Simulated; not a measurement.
**LiMg− (triplet): one geometry, many settings at distance Li1–Mg2 = 9.852 Å**

What do other methods and options give for LiMg− (triplet) at this geometry, and how long do they take?

Program: an electronic-structure code, Gaussian basis. Level of theory: the settings change from run to run. These are calculated values, not measurements.

38 further runs of the same task are left out: 21 for a known fault of the program, 10 that didn't finish, 7 set aside as unsound or not needed.

**1. The geometry**

The geometry derives from a PBE0/def2-TZVPD stationary point (not a proven minimum). One bond is set to the value named and the two fragments are kept rigid.

2 atoms, charge -1, spin multiplicity 3.

Atoms are counted from 1 here; the program's logs count them from 0.

No contacts short enough for the rule that draws bonds.

**2. HF/pcseg-2**

in.yaml

```yaml
crystal:
  periodic: [false, false, false]
  atoms:
    - {symbol: Li, position_ang: [0.000000, 0.000000, 0.000000]}
    - {symbol: Mg, position_ang: [0.000000, 0.000000, 9.852000]}
basis:
  gaussian: {orbitals: pcseg-2, fitting: {mean_field: def2-universal-jkfit}}
total_charge: -1
magnetization: {spin_polarized: false, initial_magnetization: 2}
hamiltonian: {xc: hf}
output: {orbitals: {seedname: orbitals}}
```

Run with:

```bash
$ dft run in.yaml --threads 1 --pin off --events-out ev --progress --plain --max-ram 2393MiB
```

What it wrote:

```text
Functional definition: HF
  name "HF"
  cite "Fock, Z. Phys. 61, 126 (1930) doi:10.1007/BF01340294"
  parent pbe
  exchange = exact_x
  correlation = 0
163 factors; integrals over basis functions are off by at most 3.4e-1 eV
mean field evaluation 1: about -5632.9585 eV, gradient 2.5e0 eV
mean field evaluation 2: about -5631.9904 eV, gradient 4.0e0 eV
mean field evaluation 4: about -5633.0085 eV, gradient 1.2e0 eV
mean field evaluation 8: about -5633.0377 eV, gradient 5.3e-2 eV
mean field evaluation 16: about -5633.0423 eV, gradient 2.3e-3 eV
mean field evaluation 32: about -5633.0400 eV, gradient 5.3e-3 eV
mean field evaluation 64: about -5633.0345 eV, gradient 1.5e-1 eV
mean field evaluation 96: about -5633.0376 eV, gradient 3.7e-2 eV
mean field -5633.04231915 eV, -207.0104870154 hartree, gradient 7.4e-6 eV, S^2 2.000000; 5 other end points of the search recorded, 0 dependent functions left out
reference -5633.04231915 eV, -207.0104870154 hartree; 9, 7 occupied and 25, 27 virtual orbitals, 163 factors
Total energy: -5633.04231915 eV, -207.0104870154 hartree
```

Run time: 0.18 s. Hardware: 1 thread of Arm Neoverse V2, shared host.

**3. BCCD(T)/STO-3G**

in.yaml

```yaml
crystal:
  periodic: [false, false, false]
  atoms:
    - {symbol: Li, position_ang: [0.000000, 0.000000, 0.000000]}
    - {symbol: Mg, position_ang: [0.000000, 0.000000, 9.852000]}
basis:
  gaussian: {orbitals: STO-3G}
total_charge: -1
magnetization: {spin_polarized: true, initial_magnetization: 2}
hamiltonian: {xc: {name: B3LYP}}
correlation: {method: bccd_t, electrons: outside_noble_gas}
```

The command is unchanged.

What it wrote:

```text
Functional definition: B3LYP
  name "B3LYP"
  cite "Stephens, Devlin, Chabalowski & Frisch, J. Phys. Chem. 98, 11623 (1994) doi:10.1021/j100096a001"
  cite "Becke, Phys. Rev. A 38, 3098 (1988) doi:10.1103/PhysRevA.38.3098"
  cite "Lee, Yang & Parr, Phys. Rev. B 37, 785 (1988) doi:10.1103/PhysRevB.37.785"
  cite "Vosko, Wilk & Nusair, Can. J. Phys. 58, 1200 (1980) doi:10.1139/p80-159"
  parameter a0 = 0.2
  parameter ax = 0.72
  parameter ac = 0.81
  exchange = (1 - a0 - ax)*slater_x + ax*b88_x + a0*exact_x
  correlation = (1 - ac)*vwn_rpa_c + ac*lyp_c
140 factors; integrals over basis functions are off by at most 5.9e-5 eV
mean field evaluation 1: about -5534.3070 eV, gradient 2.2e1 eV
mean field evaluation 2: about -5534.3754 eV, gradient 2.2e1 eV
mean field evaluation 4: about -5570.6272 eV, gradient 1.7e0 eV
mean field evaluation 8: about -5570.6354 eV, gradient 1.0e-1 eV
mean field evaluation 16: about -5570.6355 eV, gradient 2.2e-6 eV
mean field evaluation 32: about -5570.6357 eV, gradient 9.1e-6 eV
mean field evaluation 64: about -5570.6355 eV, gradient 9.2e-4 eV
mean field evaluation 96: about -5570.6356 eV, gradient 1.0e-2 eV
mean field evaluation 128: about -5549.1159 eV, gradient 2.8e0 eV
mean field -5570.63565955 eV, -204.7170845760 hartree, gradient 1.2e-10 eV, S^2 2.000000; 9 other end points of the search recorded, 0 dependent functions left out
6 core orbitals not correlated: weight in the atoms' cores, before any rotation towards them, 1.000 or more for the frozen orbitals, at most 0.000 for the correlated occupied ones
reference -5556.29823503 eV, -204.1901939432 hartree; 3, 1 occupied and 5, 7 virtual orbitals, 140 factors
second order -0.55346246 eV of doubles, -0.00000502 eV of singles
cycle   1  -0.80191125 eV  change   -2.5e-1 eV  update   5.7e-2
cycle   2  -0.98583829 eV  change   -1.8e-1 eV  update   2.4e-2
cycle   3  -0.98042940 eV  change    5.4e-3 eV  update   5.4e-4
cycle   4  -0.98322472 eV  change   -2.8e-3 eV  update   2.0e-4
cycle   5  -0.98140645 eV  change    1.8e-3 eV  update   1.8e-4
cycle   6  -0.98184830 eV  change   -4.4e-4 eV  update   6.8e-5
cycle   7  -0.98186915 eV  change   -2.1e-5 eV  update   7.5e-6
cycle   8  -0.98190340 eV  change   -3.4e-5 eV  update   4.7e-6
cycle   9  -0.98190253 eV  change    8.7e-7 eV  update   1.6e-8
perturbative correction -0.00000001 eV, -0.0000000005 hartree
Total energy: -5557.28013758 eV, -204.2262781961 hartree
```

Wall time 5.5 s (1 thread of Arm Neoverse V2, shared host).

From the report: ⟨S²⟩ of the determinant 2.000 (pure triplet: 2.00); correlation -0.9819 eV; largest double amplitude 0.13.

**4. BCCD(T) on ROHF/def2-mTZVP**

in.yaml

```yaml
crystal:
  periodic: [false, false, false]
  atoms:
    - {symbol: Li, position_ang: [0.000000, 0.000000, 0.000000]}
    - {symbol: Mg, position_ang: [0.000000, 0.000000, 9.852000]}
basis:
  gaussian: {orbitals: def2-mTZVP}
total_charge: -1
magnetization: {spin_polarized: false, initial_magnetization: 2}
correlation: {method: bccd_t, electrons: outside_noble_gas}
```

The command is unchanged.

What it wrote:

```text
Functional definition: HF
  name "HF"
  cite "Fock, Z. Phys. 61, 126 (1930) doi:10.1007/BF01340294"
  parent pbe
  exchange = exact_x
  correlation = 0
247 factors; integrals over basis functions are off by at most 7.2e-5 eV
mean field evaluation 1: about -5630.2343 eV, gradient 2.7e0 eV
mean field evaluation 2: about -5630.2526 eV, gradient 2.7e0 eV
mean field evaluation 4: about -5630.2440 eV, gradient 1.5e0 eV
mean field evaluation 8: about -5630.3418 eV, gradient 4.6e-1 eV
mean field evaluation 16: about -5630.4269 eV, gradient 3.5e-7 eV
mean field evaluation 32: about -5630.2920 eV, gradient 2.9e-1 eV
mean field evaluation 64: about -5630.3497 eV, gradient 6.3e-2 eV
mean field evaluation 96: about -5630.4276 eV, gradient 6.9e-3 eV
mean field evaluation 128: about -5630.4269 eV, gradient 5.8e-3 eV
mean field evaluation 160: about -5630.4266 eV, gradient 1.8e-6 eV
mean field evaluation 192: about -5630.4840 eV, gradient 1.3e-1 eV
mean field evaluation 224: about -5629.6139 eV, gradient 1.9e-3 eV
mean field evaluation 256: about -5628.5706 eV, gradient 2.2e-3 eV
mean field evaluation 288: about -5627.9713 eV, gradient 8.1e-3 eV
mean field evaluation 320: about -5630.4269 eV, gradient 1.5e-4 eV
mean field evaluation 352: about -5628.5907 eV, gradient 1.5e-2 eV
mean field evaluation 384: about -5628.0666 eV, gradient 9.3e-1 eV
mean field evaluation 416: about -5629.6232 eV, gradient 4.1e-1 eV
mean field evaluation 448: about -5628.5669 eV, gradient 6.9e-1 eV
mean field evaluation 480: about -5627.9186 eV, gradient 2.4e0 eV
mean field evaluation 512: about -5630.4269 eV, gradient 9.7e-3 eV
mean field evaluation 544: about -5629.6139 eV, gradient 6.5e-4 eV
mean field evaluation 576: about -5628.5713 eV, gradient 2.5e-1 eV
mean field evaluation 608: about -5628.1292 eV, gradient 1.1e-1 eV
mean field evaluation 640: about -5627.9711 eV, gradient 5.7e-3 eV
mean field -5630.42691859 eV, -206.9143728176 hartree, gradient 2.7e-7 eV, S^2 2.000000; 20 other end points of the search recorded, 0 dependent functions left out
mean field evaluation 672: about -5630.2959 eV, gradient 8.8e-4 eV
mean field evaluation 704: about -5630.4279 eV, gradient 8.3e-4 eV
mean field evaluation 736: about -5630.3523 eV, gradient 6.6e-2 eV
determinant -5630.42691859 eV, -206.9143728176 hartree, with singles and doubles -5631.07437458 eV, -206.9381663864 hartree
determinant -5630.42660709 eV, -206.9143613704 hartree, with singles and doubles -5631.07487669 eV, -206.9381848386 hartree
determinant -5630.29352525 eV, -206.9094707031 hartree, with singles and doubles -5630.94324572 eV, -206.9333474898 hartree
determinant -5629.61391142 eV, -206.8844953553 hartree, with singles and doubles -5630.34069997 eV, -206.9112043417 hartree
determinant -5628.59073097 eV, -206.8468941674 hartree, with singles and doubles -5628.94833418 eV, -206.8600358428 hartree
determinant -5628.57058855 eV, -206.8461539470 hartree, with singles and doubles -5628.92816452 eV, -206.8592946217 hartree
determinant -5628.12968910 eV, -206.8299511913 hartree, with singles and doubles -5628.67515644 eV, -206.8499967460 hartree
determinant -5627.97107025 eV, -206.8241220559 hartree, with singles and doubles -5628.32977454 eV, -206.8373041953 hartree
determinant -5630.42691859 eV, -206.9143728176 hartree, with singles and doubles -5631.07361917 eV, -206.9381386257 hartree
determinant -5630.42660709 eV, -206.9143613704 hartree, with singles and doubles -5631.07332765 eV, -206.9381279125 hartree
determinant -5630.29352525 eV, -206.9094707031 hartree, with singles and doubles -5630.94227505 eV, -206.9333118182 hartree
mean field evaluation 768: about -5630.4099 eV, gradient 1.1e0 eV
6 core orbitals not correlated: weight in the atoms' cores, before any rotation towards them, 1.000 or more for the frozen orbitals, at most 0.000 for the correlated occupied ones
reference -5630.42691859 eV, -206.9143728176 hartree; 3, 1 occupied and 13, 15 virtual orbitals, 247 factors
second order -0.40631590 eV of doubles, -0.00000005 eV of singles
cycle   1  -0.64736196 eV  change   -6.6e-4 eV  update   1.3e-3
cycle   2  -0.64692764 eV  change    4.3e-4 eV  update   4.1e-4
cycle   3  -0.64670665 eV  change    2.2e-4 eV  update   6.8e-5
cycle   4  -0.64669536 eV  change    1.1e-5 eV  update   9.1e-6
cycle   5  -0.64670009 eV  change   -4.7e-6 eV  update   3.9e-6
perturbative correction -0.00000207 eV, -0.0000000760 hartree
Total energy: -5631.07362074 eV, -206.9381386834 hartree
```

Wall time 1 s (1 thread of Arm Neoverse V2, shared host).

From the report: correlation -0.6467 eV; largest double amplitude 0.11.

**5. All runs side by side**

| level | correlated | functions | energy (eV) | time |
| --- | --- | --- | --- | --- |
| HF/pcseg-2 |  | 34 | -5633.0423 | 0.18 s |
| BCCD(T)/STO-3G (on B3LYP orbitals) | outside noble gas | 14 | -5557.2801 | 5.5 s |
| BCCD(T) on ROHF/def2-mTZVP | outside noble gas | 22 | -5631.0736 | 1 s |

**6. What came out**

```
quantity                                      value
    runs                                          3
quickest                         HF/pcseg-2, 0.18 s
 slowest  BCCD(T)/STO-3G (on B3LYP orbitals), 5.5 s
```

**Reading.** Total energies in different bases, with other cores or another treatment of relativity can't be set against each other. BCCD(T)/STO-3G (on B3LYP orbitals) took 31 times as long as HF/pcseg-2; the jobs differ in more than the method.

The anion's highest level is positive in at least one run, so there the basis alone may hold the extra electron.
